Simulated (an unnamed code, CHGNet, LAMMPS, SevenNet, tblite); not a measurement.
## Elastic constant C12 of rock-salt KI: levels of theory against measurement

Reference value: 4.5 GPa (measured, temperature not stated, no zero-point or thermal correction; as tabulated in Oses et al. (2018), arXiv:1811.08464).

```
level (code)                                                     value (GPa)  cell (Å³/atom)  difference (%)
---------------------------------------------------------------  -----------  --------------  --------------
ionic model catlow1977 (shell model, LAMMPS)                            3.62           41.88           -19.6
ionic model joung2008 (rigid ions, set for SPC/E water, LAMMPS)         6.63           42.95             +47
GFN2-xTB (tblite)                                                       4.17           49.91            -7.3
CHGNet 0.3.0                                                            7.45           47.86             +66
SevenNet-l3i5                                                           4.30           46.51            -4.4
LDA (unnamed code)                                                            3.85           39.61           -14.4
PBE (unnamed code)                                                            3.85           46.30           -14.4
PBEsol (unnamed code)                                                         3.47           43.01             -23
r²SCAN (unnamed code)                                                         3.40           44.59             -24
HSE06 (unnamed code)                                                          3.85           45.56           -14.4
PBE0 (unnamed code)                                                           3.79           45.49           -15.8
```

Leaving aside ionic model catlow1977 (such potentials are often fitted to it), ionic model joung2008 (set for ions in SPC/E water, not for the crystal's elastic constants): The reference's temperature isn't stated, so close values are not ranked against it. Off by more than 25 %, or 35 % on the side where a correction would as a rule narrow the miss (bounds picked here): CHGNet 0.3.0 (+66 %).

The measured value isn't corrected to a static lattice, so vibrations enter the comparison.  GFN2-xTB: the method was fitted mainly to molecules. GFN2-xTB: the run uses a supercell at the zone centre in place of a k mesh. Each level is taken at its own relaxed cell. Cutoffs differ between the levels. The unnamed code's density-functional and Hartree–Fock values are scalar-relativistic unless marked +SOC, with PAW data made under PBE.

Empirical potentials (ionic model catlow1977, ionic model joung2008) are fitted to chosen data: where that held the value shown, agreement is built in, and what lay outside the fit can be far off. Machine-learned potentials (CHGNet 0.3.0, SevenNet-l3i5) are trained on DFT data: a solid inside that data is no test of them.

Differences are worked out from the printed values.

The unnamed code is a quantum-chemistry and plane-wave program.
